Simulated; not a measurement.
# NH4+ (triplet): correlated methods under varied settings, part 2 of 2

Gaussian basis; the settings change from run to run.

### 5 CASSCF(2,4)/def2-mTZVP

Input file in.yaml:

```yaml
crystal:
  periodic: [false, false, false]
  atoms:
    - {symbol: N, position_ang: [0.000000, 0.000000, 0.000000]}
    - {symbol: H, position_ang: [0.590343, 0.592302, 0.590214]}
    - {symbol: H, position_ang: [-0.592921, -0.588246, 0.591684]}
    - {symbol: H, position_ang: [-0.588983, 0.589598, -0.594267]}
    - {symbol: H, position_ang: [0.591561, -0.593654, -0.587631]}
basis:
  gaussian: {orbitals: def2-mTZVP}
total_charge: 1
magnetization: {spin_polarized: false, initial_magnetization: 2}
correlation: {active_space: {window: {electrons: 2, orbitals: 4}, states: [{multiplicity: 3, weights: [0.5, 1, 1]}], root: 2}}
accuracy: high
scf: {lower_state_search: off}
```

On the command line:

```bash
$ dft run in.yaml --threads 1 --pin off --events-out ev --progress --plain --max-ram 2176MiB
```

The log of the run:

```text
Functional definition: HF
  name "HF"
  cite "Fock, Z. Phys. 61, 126 (1930) doi:10.1007/BF01340294"
  parent pbe
  exchange = exact_x
  correlation = 0
these checks for a lower state are left out or cut short: stability, starts, cluster_reference, orbital_swaps, neighbouring_geometries, increment
594 factors; integrals over basis functions are off by at most 1.3e-8 eV
mean field evaluation 1: about -1522.5090 eV, gradient 2.8e1 eV
mean field evaluation 2: about -1522.5101 eV, gradient 2.8e1 eV
mean field evaluation 4: about -1524.3889 eV, gradient 1.9e0 eV
mean field evaluation 8: about -1524.4360 eV, gradient 1.4e-1 eV
mean field evaluation 16: about -1524.4365 eV, gradient 3.1e-5 eV
mean field -1524.43649713 eV, -56.0220079694 hartree, gradient 4.7e-8 eV, S^2 2.000000; 0 other end points of the search recorded, 0 dependent functions left out
reference -1524.43649713 eV, -56.0220079694 hartree; 6, 4 occupied and 25, 27 virtual orbitals, 594 factors
state -1524.47474263 eV, -56.0234134655 hartree
state -1522.91852477 eV, -55.9662235139 hartree
state -1521.99596006 eV, -55.9323198862 hartree
Total energy: -1521.99596006 eV, -55.9323198862 hartree
Checks for a lower state left out: stability, starts, cluster_reference, orbital_swaps, neighbouring_geometries, increment
```

Run time: 0.33 s. Hardware: 1 thread of Intel Xeon 6975P-C, shared host.

From the report: 16 determinants; active occupations (of the averaged states) 1.00, 0.40, 0.40, 0.20.

### 6 CCSD(T) on UHF/STO-3G

Input file in.yaml:

```yaml
crystal:
  periodic: [false, false, false]
  atoms:
    - {symbol: N, position_ang: [0.000000, 0.000000, 0.000000]}
    - {symbol: H, position_ang: [0.590343, 0.592302, 0.590214]}
    - {symbol: H, position_ang: [-0.592921, -0.588246, 0.591684]}
    - {symbol: H, position_ang: [-0.588983, 0.589598, -0.594267]}
    - {symbol: H, position_ang: [0.591561, -0.593654, -0.587631]}
basis:
  gaussian: {orbitals: STO-3G}
total_charge: 1
magnetization: {spin_polarized: true, initial_magnetization: 2}
correlation: {method: ccsd_t, electrons: valence}
scf: {lower_state_search: off}
```

The command is unchanged.

The log of the run:

```text
Functional definition: HF
  name "HF"
  cite "Fock, Z. Phys. 61, 126 (1930) doi:10.1007/BF01340294"
  parent pbe
  exchange = exact_x
  correlation = 0
these checks for a lower state are left out or cut short: stability, starts, cluster_reference, orbital_swaps, neighbouring_geometries, increment
116 factors; integrals over basis functions are off by at most 5.2e-6 eV
mean field evaluation 1: about -1499.3345 eV, gradient 4.8e0 eV
mean field evaluation 2: about -1499.4607 eV, gradient 4.8e0 eV
mean field evaluation 4: about -1500.0764 eV, gradient 1.9e0 eV
mean field evaluation 8: about -1500.4427 eV, gradient 5.7e-2 eV
mean field evaluation 16: about -1500.4383 eV, gradient 1.1e-4 eV
mean field -1502.13126998 eV, -55.2023059907 hartree, gradient 2.8e-6 eV, S^2 2.010044; 0 other end points of the search recorded, 0 dependent functions left out
1 core orbitals not correlated: weight in the atoms' cores, before any rotation towards them, 1.000 or more for the frozen orbitals, at most 0.000 for the correlated occupied ones
reference -1502.13126998 eV, -55.2023059907 hartree; 5, 3 occupied and 3, 5 virtual orbitals, 116 factors
second order -1.12359948 eV of doubles, -0.00000000 eV of singles
cycle   1  -1.41751842 eV  change   -2.9e-1 eV  update   4.0e-2
cycle   2  -1.57158771 eV  change   -1.5e-1 eV  update   2.0e-2
cycle   3  -1.59300435 eV  change   -2.1e-2 eV  update   1.4e-2
cycle   4  -1.60545680 eV  change   -1.2e-2 eV  update   1.3e-2
cycle   5  -1.60197503 eV  change    3.5e-3 eV  update   1.3e-2
cycle   6  -1.48500128 eV  change    1.2e-1 eV  update   1.3e-2
cycle   7  -1.42230720 eV  change    6.3e-2 eV  update   1.1e-2
cycle   8  -1.10986290 eV  change    3.1e-1 eV  update   9.2e-3
cycle   9  -1.16473944 eV  change   -5.5e-2 eV  update   1.8e-2
cycle  10  -1.17696236 eV  change   -1.2e-2 eV  update   7.9e-3
cycle  11  -1.18279776 eV  change   -5.8e-3 eV  update   3.1e-3
cycle  12  -1.18942848 eV  change   -6.6e-3 eV  update   1.4e-3
cycle  13  -1.19096831 eV  change   -1.5e-3 eV  update   2.9e-4
cycle  14  -1.19123910 eV  change   -2.7e-4 eV  update   3.8e-5
cycle  15  -1.19115330 eV  change    8.6e-5 eV  update   1.2e-5
cycle  16  -1.19115053 eV  change    2.8e-6 eV  update   1.9e-6
cycle  17  -1.19114625 eV  change    4.3e-6 eV  update   1.2e-6
perturbative correction -0.16007752 eV, -0.0058827402 hartree
WARN: these amplitudes may be one of several solutions (largest doubles amplitude 0.56, level shift 0.00 eV)
Total energy: -1503.48249375 eV, -55.2519625484 hartree
Checks for a lower state left out: stability, starts, cluster_reference, orbital_swaps, neighbouring_geometries, increment
```

Run time: 0.15 s. Hardware: 1 thread of Intel Xeon 6975P-C, shared host.

From the report: ⟨S²⟩ of the determinant 2.010 (pure triplet: 2.00); correlation -1.3512 eV; T1 0.106; largest double amplitude 0.56. The report flags that the cluster equations may have other roots.

### 7 CCSD on UHF/def2-TZVP

in.yaml: that of step 6 with these lines changed.

```diff
@@ -9,6 +9,5 @@
 basis:
-  gaussian: {orbitals: STO-3G}
+  gaussian: {orbitals: def2-TZVP}
 total_charge: 1
 magnetization: {spin_polarized: true, initial_magnetization: 2}
-correlation: {method: ccsd_t, electrons: valence}
-scf: {lower_state_search: off}
+correlation: {method: ccsd, electrons: outside_noble_gas}
```

Launched as before.

The log of the run:

```text
Functional definition: HF
  name "HF"
  cite "Fock, Z. Phys. 61, 126 (1930) doi:10.1007/BF01340294"
  parent pbe
  exchange = exact_x
  correlation = 0
399 factors; integrals over basis functions are off by at most 1.1e-3 eV
mean field evaluation 1: about -1522.4803 eV, gradient 2.3e1 eV
mean field evaluation 2: about -1522.4828 eV, gradient 2.3e1 eV
mean field evaluation 4: about -1524.7657 eV, gradient 2.0e0 eV
mean field evaluation 8: about -1524.8429 eV, gradient 2.4e-1 eV
mean field evaluation 16: about -1524.8477 eV, gradient 3.4e-3 eV
mean field evaluation 32: about -1525.2054 eV, gradient 5.4e-2 eV
mean field evaluation 64: about -1525.2054 eV, gradient 1.9e-6 eV
mean field evaluation 96: about -1524.8477 eV, gradient 1.4e-3 eV
mean field evaluation 128: about -1524.8461 eV, gradient 7.1e-1 eV
mean field evaluation 160: about -1522.5960 eV, gradient 9.2e0 eV
mean field evaluation 192: about -1524.7700 eV, gradient 1.1e0 eV
mean field evaluation 224: about -1523.8246 eV, gradient 1.7e0 eV
mean field evaluation 256: about -1522.5379 eV, gradient 2.2e-1 eV
mean field evaluation 288: about -1522.2967 eV, gradient 3.1e-1 eV
mean field evaluation 320: about -1522.5727 eV, gradient 2.0e-4 eV
mean field evaluation 352: about -1523.4937 eV, gradient 2.7e-3 eV
mean field evaluation 384: about -1522.5771 eV, gradient 1.5e-1 eV
mean field evaluation 416: about -1522.5727 eV, gradient 1.1e-3 eV
mean field evaluation 448: about -1524.8061 eV, gradient 7.1e-1 eV
mean field evaluation 480: about -1522.1013 eV, gradient 6.8e0 eV
mean field evaluation 512: about -1522.3582 eV, gradient 9.1e0 eV
mean field evaluation 544: about -1522.5206 eV, gradient 5.6e-1 eV
mean field evaluation 576: about -1522.1296 eV, gradient 4.6e-3 eV
mean field evaluation 608: about -1524.6362 eV, gradient 1.1e-3 eV
mean field evaluation 640: about -1522.1947 eV, gradient 9.3e0 eV
mean field evaluation 672: about -1522.1291 eV, gradient 1.3e-1 eV
mean field evaluation 704: about -1524.8477 eV, gradient 2.4e-3 eV
mean field evaluation 736: about -1523.4936 eV, gradient 7.5e-2 eV
mean field evaluation 768: about -1522.9487 eV, gradient 6.5e0 eV
mean field evaluation 800: about -1522.1296 eV, gradient 9.5e-3 eV
mean field evaluation 832: about -1522.7197 eV, gradient 8.7e-5 eV
mean field -1525.20544158 eV, -56.0502661567 hartree, gradient 2.1e-6 eV, S^2 2.006612; 23 other end points of the search recorded, 0 dependent functions left out
determinant -1525.20544158 eV, -56.0502661567 hartree, with singles and doubles -1530.93216503 eV, -56.2607193616 hartree
determinant -1524.84771353 eV, -56.0371198934 hartree, with singles and doubles -1530.87823473 eV, -56.2587374598 hartree
determinant -1524.63616856 eV, -56.0293457591 hartree, with singles and doubles -1530.77344007 eV, -56.2548863271 hartree
determinant -1523.49372341 eV, -55.9873616742 hartree, with singles and doubles -1529.71873530 eV, -56.2161266418 hartree
determinant -1523.37725846 eV, -55.9830816661 hartree, with singles and doubles -1529.41283731 eV, -56.2048850978 hartree
determinant -1522.71966105 eV, -55.9589154071 hartree, with singles and doubles -1529.25724892 eV, -56.1991673300 hartree
determinant -1522.57275128 eV, -55.9535165726 hartree, with singles and doubles -1529.03805494 eV, -56.1911120998 hartree
determinant -1522.51173371 eV, -55.9512742184 hartree, with singles and doubles -1528.45054363 eV, -56.1695214575 hartree
determinant -1522.27242817 eV, -55.9424799021 hartree, with singles and doubles -1528.10217012 eV, -56.1567189670 hartree
determinant -1522.12956861 eV, -55.9372299099 hartree, with singles and doubles -1527.97781787 eV, -56.1521491060 hartree
determinant -1525.20544158 eV, -56.0502661567 hartree, with singles and doubles -1530.91165984 eV, -56.2599658101 hartree
determinant -1524.84771353 eV, -56.0371198934 hartree, with singles and doubles -1530.83712978 eV, -56.2572268806 hartree
determinant -1524.63616856 eV, -56.0293457591 hartree, with singles and doubles -1530.74003226 eV, -56.2536586126 hartree
1 core orbitals not correlated: weight in the atoms' cores, before any rotation towards them, 1.000 or more for the frozen orbitals, at most 0.000 for the correlated occupied ones
reference -1525.20544158 eV, -56.0502661567 hartree; 5, 3 occupied and 49, 51 virtual orbitals, 399 factors
second order -5.12116252 eV of doubles, -0.00000000 eV of singles
cycle   1  -5.70621724 eV  change    1.0e-6 eV  update   4.7e-6
Total energy: -1530.91165883 eV, -56.2599657726 hartree
```

It took 5.5 s on 1 thread of Intel Xeon 6975P-C, shared host.

From the report: ⟨S²⟩ of the determinant 2.007 (pure triplet: 2.00); correlation -5.7062 eV; T1 0.047; largest double amplitude 0.06.

### 8 All runs side by side

 † marks a result that the program doubts.

```csv
level,correlated,functions,energy (eV),time
CCSD(T)/cc-pVDZ (on PBE orbitals),valence,34,-1529.5671,3.2 s
BCCD(T) on ROHF/def2-SVP,valence,34,-1528.1779,2.5 s
BCCD on UHF/def2-mTZVP,outside noble gas,31,-1529.6454,1.1 s
"CASSCF(2,4)/def2-mTZVP (excited root 2 of an average)",,31,-1521.9960,0.33 s
CCSD(T) on UHF/STO-3G †,valence,9,-1503.4825,0.15 s
CCSD on UHF/def2-TZVP,outside noble gas,55,-1530.9117,5.5 s
```

### 9 Results

The summary covers parts 1 to 2.

| quantity | value |
| --- | --- |
| runs | 6 |
| quickest | CCSD(T) on UHF/STO-3G †, 0.15 s |
| slowest | CCSD on UHF/def2-TZVP, 5.5 s |

What this shows: Total energies in different bases, with other cores or another treatment of relativity can't be set against each other. CCSD on UHF/def2-TZVP took 37 times as long as CCSD(T) on UHF/STO-3G †; the jobs differ in more than the method.
